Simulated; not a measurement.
1T (CdI2-type) TiSe2 (undistorted form, which takes a superstructure on cooling), treated with r²SCAN-D4 (PAW).

Numerical settings: plane-wave cutoff 500 eV, 12×12×6 k mesh (along the axes of the cell as run), Fermi–Dirac smearing 0.05 eV, scalar-relativistic PAW data made under PBE.

Computed at the level's own relaxed cell.

Question: Estimate the equilibrium volume per atom, lattice parameter a and lattice parameter c that the calculation returns.

Answer: 
equilibrium volume per atom: 22.31 Å³/atom
lattice parameter a: 3.546 Å
lattice parameter c: 6.148 Å

Measured, for comparison: lattice constant a 3.536 Å (temperature not stated, no zero-point or thermal correction; as tabulated in Björkman (2014), arXiv:1406.2436); lattice parameter c 5.996 Å (temperature not stated, zero-point anharmonic expansion removed (computed with revB86b-DF2); no thermal correction; as tabulated in Björkman (2014), arXiv:1406.2436). Computed (rounded) less measured: lattice constant a +0.3 %, lattice parameter c +2.5 %.

The computed numbers hold no vibrational or temperature effects.

Cost on a shared machine: roughly 2.0 core-minutes.
